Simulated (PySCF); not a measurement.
# One shape, several levels: [BH4]− (borohydride)

Aim: a comparison of 3 runs (UPBE0/STO-3G, wB97X-V/STO-3G, UCCSD(T)/STO-3G) of [BH4]− (borohydride). The job is set up through a Python script.

The calculation is run with PySCF 2.14.0.

10 further runs of the same task are left out: 1 that didn't finish, 9 set aside as unsound or not needed.

## Step 1: The molecule

[BH4]−: 5 atoms, total charge -1, spin state singlet. As SMILES, `[BH4-]`. The B1–H2 distance was set to 2.211 Å, away from the relaxed value. At this shape a bond of the SMILES string is far longer than usual.

Bond lengths: B1–H3 1.229 Å, B1–H4 1.229 Å, B1–H5 1.229 Å. Angles: H3–B1–H4 109.5°, H3–B1–H5 109.4°, H4–B1–H5 109.5°.

## Step 2: A single-point energy at UPBE0/STO-3G (run 1)

mol.xyz reads:

```xyz
5
BH4
B     -0.546753    -0.797309    -0.174352
H      0.683660     0.997010     0.217690
H      0.179487    -1.785969    -0.241312
H     -1.147263    -0.657779    -1.237602
H     -1.356543    -0.945859     0.738608
```

run.py reads:

```python
from pyscf import gto, dft

mol = gto.M(
    atom='mol.xyz',
    verbose=3,
    max_memory=1860,
    charge=-1,
    spin=0,
    basis='sto-3g',
)

mf = dft.UKS(mol, xc='pbe0')
mf.conv_tol = 1e-10
mf.grids.level = 5
mf.kernel()
if not mf.converged:
    mf = mf.newton().run(mf.mo_coeff, mf.mo_occ)
for _ in range(3):
    mo, _, stable, _ = mf.stability(return_status=True)
    if stable:
        break
    mf.kernel(mf.make_rdm1(mo, mf.mo_occ))

energy = mf.e_tot
print(f'total energy: {energy:.8f} hartree')
```

Started as:

```
$ OMP_NUM_THREADS=1 python run.py
```

The program printed:

```text
converged SCF energy = -26.6252727171199  <S^2> = 1.438849e-13  2S+1 = 1
<class 'pyscf.dft.uks.UKS'> wavefunction is stable in the internal stability analysis
total energy: -26.62527272 hartree
```

Wall time 4.2 s (1 thread of Arm Neoverse V1, shared host); peak memory 0.31 GiB.

## Step 3: A single-point energy at wB97X-V/STO-3G (run 2)

job.py reads:

```python
from pyscf import gto, dft

system = gto.M(
    atom='''
B   -0.546753  -0.797309  -0.174352
H    0.683660   0.997010   0.217690
H    0.179487  -1.785969  -0.241312
H   -1.147263  -0.657779  -1.237602
H   -1.356543  -0.945859   0.738608
''',
    verbose=4,
    basis='sto-3g',
    max_memory=1860,
    charge=-1,
)

mf = dft.RKS(system)
mf.xc = 'wb97x-v'
mf.nlcgrids.level = 1
mf.grids.level = 5
mf.conv_tol = 1e-10
mf.kernel()
if not mf.converged:
    mf = mf.newton().run(mf.mo_coeff, mf.mo_occ)

e_final = mf.e_tot
print('E = %.10f Eh' % e_final)
```

Started as:

```
$ OMP_NUM_THREADS=1 python job.py
```

The program printed:

```text
PySCF version 2.14.0

[INPUT] num. atoms = 5
[INPUT] num. electrons = 10
[INPUT] charge = -1
[INPUT] spin (= nelec alpha-beta = 2S) = 0
[INPUT] symmetry False subgroup None
[INPUT] Mole.unit = angstrom
[INPUT] Symbol           X                Y                Z      unit          X                Y                Z       unit  Magmom
[INPUT]  1 B     -0.546753000000  -0.797309000000  -0.174352000000 AA   -1.033213427784  -1.506695646651  -0.329477529270 Bohr   0.0
[INPUT]  2 H      0.683660000000   0.997010000000   0.217690000000 AA    1.291930162320   1.884075843453   0.411374480057 Bohr   0.0
[INPUT]  3 H      0.179487000000  -1.785969000000  -0.241312000000 AA    0.339181272920  -3.374992276963  -0.456013590571 Bohr   0.0
[INPUT]  4 H     -1.147263000000  -0.657779000000  -1.237602000000 AA   -2.168012862847  -1.243022160490  -2.338728831214 Bohr   0.0
[INPUT]  5 H     -1.356543000000  -0.945859000000   0.738608000000 AA   -2.563494746196  -1.787414462455   1.395766833413 Bohr   0.0

nuclear repulsion = 9.00064444354798
number of shells = 7
number of NR pGTOs = 27
number of NR cGTOs = 9
basis = sto-3g
ecp = {}

******** <class 'pyscf.dft.rks.RKS'> ********
method = RKS
initial guess = minao
damping factor = 0
level_shift factor = 0
DIIS = <class 'pyscf.scf.diis.CDIIS'>
diis_start_cycle = 1
diis_space = 8
diis_damp = 0
SCF conv_tol = 1e-10
SCF conv_tol_grad = None
SCF max_cycles = 50
direct_scf = True
direct_scf_tol = 1e-13
XC library pyscf.dft.libxc version 7.0.0
    S. Lehtola, C. Steigemann, M. J.T. Oliveira, and M. A.L. Marques.,  SoftwareX 7, 1–5 (2018)
XC functionals = wb97x-v
    N. Mardirossian and M. Head-Gordon.,  Phys. Chem. Chem. Phys. 16, 9904-9924 (2014)
radial grids:
    Treutler-Ahlrichs [JCP 102, 346 (1995); DOI:10.1063/1.469408] (M4) radial grids

becke partition: Becke, JCP 88, 2547 (1988); DOI:10.1063/1.454033
pruning grids: <function nwchem_prune>
grids dens level: 5
symmetrized grids: False
atomic radii adjust function: <function treutler_atomic_radii_adjust>
** Following is NLC and NLC Grids **
NLC functional = wb97x-v
radial grids:
    Treutler-Ahlrichs [JCP 102, 346 (1995); DOI:10.1063/1.469408] (M4) radial grids

becke partition: Becke, JCP 88, 2547 (1988); DOI:10.1063/1.454033
pruning grids: <function nwchem_prune>
grids dens level: 1
symmetrized grids: False
atomic radii adjust function: <function treutler_atomic_radii_adjust>
small_rho_cutoff = 0
Set gradient conv threshold to 1e-05
Initial guess from minao.
tot grids = 137320
tot grids = 15072
init E= -26.3003491738479
  HOMO = -0.183046520635348  LUMO = 0.0803106799250916  gap/eV = 7.16631
cycle= 1 E= -26.6417320950122  delta_E= -0.341  |g|= 0.139  |ddm|= 2.08
  HOMO = 0.108177230638986  LUMO = 0.508886059921953  gap/eV = 10.90384
cycle= 2 E= -26.6544837412364  delta_E= -0.0128  |g|= 0.0722  |ddm|= 0.402
  HOMO = 0.0729598855062539  LUMO = 0.510044689476363  gap/eV = 11.89368
cycle= 3 E= -26.6569436883066  delta_E= -0.00246  |g|= 0.0254  |ddm|= 0.157
  HOMO = 0.0678919525513111  LUMO = 0.502454936313489  gap/eV = 11.82506
cycle= 4 E= -26.6572777708963  delta_E= -0.000334  |g|= 0.00254  |ddm|= 0.0414
  HOMO = 0.0702358896383213  LUMO = 0.504068268031504  gap/eV = 11.80518
cycle= 5 E= -26.6572826735844  delta_E= -4.9e-06  |g|= 0.000108  |ddm|= 0.00626
  HOMO = 0.0703242493823881  LUMO = 0.504045596406939  gap/eV = 11.80216
cycle= 6 E= -26.6572826824139  delta_E= -8.83e-09  |g|= 1.09e-05  |ddm|= 0.000352
  HOMO = 0.0703068670843952  LUMO = 0.504048302197992  gap/eV = 11.80271
cycle= 7 E= -26.6572826825017  delta_E= -8.78e-11  |g|= 2.13e-07  |ddm|= 3.44e-05
  HOMO = 0.0703069479682508  LUMO = 0.504048228536792  gap/eV = 11.80270
Extra cycle  E= -26.6572826825017  delta_E= -7.11e-15  |g|= 6.31e-08  |ddm|= 4.56e-07
converged SCF energy = -26.6572826825017
E = -26.6572826825 Eh
```

Wall time 8.4 s (1 thread of Arm Neoverse V1, shared host); peak memory 0.15 GiB.

## Step 4: The energy at UCCSD(T)/STO-3G (run 3)

calc.py reads:

```python
from pyscf import gto, cc

system = gto.Mole()
system.atom = '''
B       -0.546753      -0.797309      -0.174352
H        0.683660       0.997010       0.217690
H        0.179487      -1.785969      -0.241312
H       -1.147263      -0.657779      -1.237602
H       -1.356543      -0.945859       0.738608
'''
system.basis = 'sto-3g'
system.max_memory = 1860
system.verbose = 3
system.charge = -1
system.build()

mf = system.UHF()
mf.conv_tol = 1e-10
mf.kernel()
if not mf.converged:
    mf = mf.newton().run(mf.mo_coeff, mf.mo_occ)
for _ in range(3):
    mo, _, stable, _ = mf.stability(return_status=True)
    if stable:
        break
    mf.kernel(mf.make_rdm1(mo, mf.mo_occ))

mycc = cc.CCSD(mf, frozen=1)
mycc.kernel()
e_t = mycc.ccsd_t()
etot = mycc.e_tot + e_t
print('E = %.10f Eh' % etot)
```

Started as:

```
$ OMP_NUM_THREADS=1 python calc.py
```

The program printed:

```text
converged SCF energy = -26.3611284210237  <S^2> = 9.5923269e-14  2S+1 = 1
<class 'pyscf.scf.uhf.UHF'> wavefunction has an internal instability
converged SCF energy = -26.3778501574749  <S^2> = 0.53588532  2S+1 = 1.7730035
<class 'pyscf.scf.uhf.UHF'> wavefunction is stable in the internal stability analysis
E(UCCSD) = -26.46567061653352  E_corr = -0.08782045905864679
UCCSD(T) correction = -0.00103078736898631
E = -26.4667014039 Eh
```

Wall time 0.91 s (1 thread of Arm Neoverse V1, shared host); peak memory 0.12 GiB.

## Step 5: Overview of the runs

```csv
run,level,follow instability,nlc grid,energy (Eh),HOMO energy (eV),LUMO energy (eV),HOMO–LUMO gap (eV),wall time
1,UPBE0/STO-3G,yes,–,-26.625273,4.24,11.33,7.08,4.2 s
2,wB97X-V/STO-3G,–,1,-26.657283,1.91,13.72,11.80,8.4 s
3,UCCSD(T)/STO-3G,yes,–,-26.466701,2.34,15.83,13.49,0.91 s
```

## Step 6: Outcome

```
                                                    quantity         value
                                         run 3: total energy  -26.46670 Eh
                  run 3: HOMO energy (Hartree–Fock orbitals)       2.34 eV
                  run 3: LUMO energy (Hartree–Fock orbitals)      15.83 eV
run 3: HOMO–LUMO gap (to an unbound level, set by the basis)      13.49 eV
           run 3: correlation energy (1 core orbital frozen)     -88.9 mEh
                                       run 3: (T) correction     -1.03 mEh
                    run 3: ⟨S²⟩ of the reference determinant         0.536
                                        run 3: T1 diagnostic         0.098
```

In words: Totals of different functionals can't be ranked against each other. In runs 1, 2, 3 the HOMO lies above zero, so the outermost electron may be held by the basis alone. In runs 1, 2, 3 the basis is minimal, so the values are rough. Spin contamination of the reference: run 3 ⟨S²⟩ = 0.54. All runs together took 14 s, the longest 8.4 s.
